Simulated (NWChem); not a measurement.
# H2CO (SMILES C=O) at PBE0/cc-pVTZ

What is the vertical ionisation energy of H2CO at PBE0/cc-pVTZ? 

The calculation is run with NWChem 7.3.0.

**What was measured.**

NIST CCCBDB quotes, for the gas: vertical ionisation energy 10.88 eV; dipole moment 2.33 D.

How close the calculation comes is told below.

**1. The molecule**

The species is H2CO (4 atoms), meant as a singlet with charge 0. SMILES: `C=O`. The coordinates come from a PBE0-D4/def2-TZVP relaxation.

Bond lengths: C1–O2 1.195 Å, C1–H3 1.109 Å, C1–H4 1.109 Å. Angles: O2–C1–H3 122.0°, O2–C1–H4 122.0°, H3–C1–H4 116.0°.

**2. A single-point energy at PBE0/cc-pVTZ**

Input file job.nw:

```
start job
memory total 2200 mb

geometry units angstroms noautosym nocenter noautoz
   C       -0.002800      -0.002200      -0.003300
   O        0.692000       0.544400       0.801300
   H       -0.544800       0.559700      -0.790500
   H       -0.144300      -1.101900      -0.007500
end

basis "ao basis" spherical bse
   * library cc-pVTZ
end

dft
   xc pbe0
   grid fine
   convergence energy 1e-08
   maxiter 100
   mulliken
   noprint "final vectors analysis"
end

task dft energy
```

On the command line:

```bash
$ nwchem job.nw > job.out
```

Standard output:

```text
[...]
          Wavefunction type:  closed shell.
          No. of atoms     :     4
          No. of electrons :    16
[...]
          Charge           :     0
          Spin multiplicity:     1
[...]
          AO basis - number of functions:    88
[...]
              XC Information
              --------------
                         PBE0 Method XC Functional
                     Hartree-Fock (Exact) Exchange  0.250
          PerdewBurkeErnzerhof Exchange Functional  0.750
            Perdew 1991 LDA Correlation Functional  1.000 local
           PerdewBurkeErnz. Correlation Functional  1.000 non-local
[...]
 d= 0,ls=0.0,diis     1   -114.3273977588 -1.46D+02  1.19D-02  7.43D-01     1.1
[...]
 d= 0,ls=0.0,diis    10   -114.4136457585 -2.25D-11  5.76D-08  4.71D-11     9.4
         Total DFT energy =     -114.413645758460
      One electron energy =     -217.850763034920
           Coulomb energy =       86.557281079005
    Exchange-Corr. energy =      -14.578239267577
 Nuclear repulsion energy =       31.458075465033
[...]
      Total Density - Mulliken Population Analysis
     ---------------------------------------------
    Atom       Charge   Shell Charges
 -----------   ------   -------------------------------------------------------
    1 C    6     5.85   1.96  0.19  0.81  0.30  0.83  1.29  0.36  0.04  0.07  0.01
    2 O    8     8.23   1.94  0.25  1.01  0.55  1.27  2.06  1.11  0.00  0.03  0.00
    3 H    1     0.96   0.27  0.53  0.14  0.01  0.01  0.00
    4 H    1     0.96   0.27  0.53  0.14  0.01  0.01  0.00
[...]
```

Wall time 10 s (1 thread of Intel Xeon Platinum 8488C (Sapphire Rapids), shared host); peak memory 0.11 GiB.

**3. The doublet cation at the same level**

Input file ch2o.nw:

```
start ch2o
title "CH2O"
memory stack 880 mb heap 220 mb global 1100 mb
charge 1
geometry noautosym nocenter noautoz
   C       -0.002800      -0.002200      -0.003300
   O        0.692000       0.544400       0.801300
   H       -0.544800       0.559700      -0.790500
   H       -0.144300      -1.101900      -0.007500
end
basis spherical bse
   C library cc-pVTZ
   O library cc-pVTZ
   H library cc-pVTZ
end
dft
   xc pbe0
   mult 2
   grid fine
   convergence energy 1e-08
   iterations 100
   mulliken
   noprint "final vectors analysis"
end
task dft energy
```

On the command line:

```bash
$ nwchem ch2o.nw > ch2o.out
```

Standard output:

```text
[...]
          Wavefunction type:  spin polarized.
          No. of atoms     :     4
          No. of electrons :    15
[...]
          Charge           :     1
          Spin multiplicity:     2
[...]
          AO basis - number of functions:    88
[...]
              XC Information
              --------------
                         PBE0 Method XC Functional
                     Hartree-Fock (Exact) Exchange  0.250
          PerdewBurkeErnzerhof Exchange Functional  0.750
            Perdew 1991 LDA Correlation Functional  1.000 local
           PerdewBurkeErnz. Correlation Functional  1.000 non-local
[...]
 d= 0,ls=0.0,diis     1   -113.6927305390 -1.45D+02  1.06D-02  7.70D-01     1.4
[...]
 d= 0,ls=0.0,diis    12   -114.0197339386 -6.11D-09  3.31D-07  1.09D-09    14.3
[...]
         Total DFT energy =     -114.019733938645
      One electron energy =     -211.781090796821
           Coulomb energy =       80.515104511443
    Exchange-Corr. energy =      -14.211823118299
 Nuclear repulsion energy =       31.458075465033
[...]
      Total Density - Mulliken Population Analysis
     ---------------------------------------------
    Atom       Charge   Shell Charges
 -----------   ------   -------------------------------------------------------
    1 C    6     5.74   1.96  0.20  0.84  0.26  0.82  1.29  0.24  0.03  0.08  0.01
    2 O    8     7.77   1.94  0.27  1.06  0.54  1.22  1.95  0.74  0.00  0.03  0.00
    3 H    1     0.75   0.24  0.44  0.04  0.01  0.03  0.00
    4 H    1     0.75   0.24  0.44  0.04  0.01  0.03  0.00
[...]
      <S2> =      0.7595 (Exact =     0.7500)
[...]
```

It took 15 s on 1 thread of Intel Xeon Platinum 8488C (Sapphire Rapids), shared host; peak memory 0.11 GiB.

**4. Results**

At PBE0/cc-pVTZ:

```
                                          quantity          value
                        singlet H2CO: total energy  -114.41365 Eh
                       singlet H2CO: dipole moment         2.27 D
                      doublet cation: total energy  -114.01973 Eh
                              doublet cation: ⟨S²⟩          0.759
vertical ionisation energy (to the doublet cation)      10.719 eV
```

What this shows: The vertical ionisation energy comes to 10.72 eV (1034 kJ/mol). The measured vertical value is 10.88 eV (NIST CCCBDB): this level is 0.16 eV (1.5 %) too low. At PBE0/cc-pVTZ: The measured dipole moment is 2.33 D (NIST CCCBDB); the computed value is 0.06 D (2.6 %) too low.
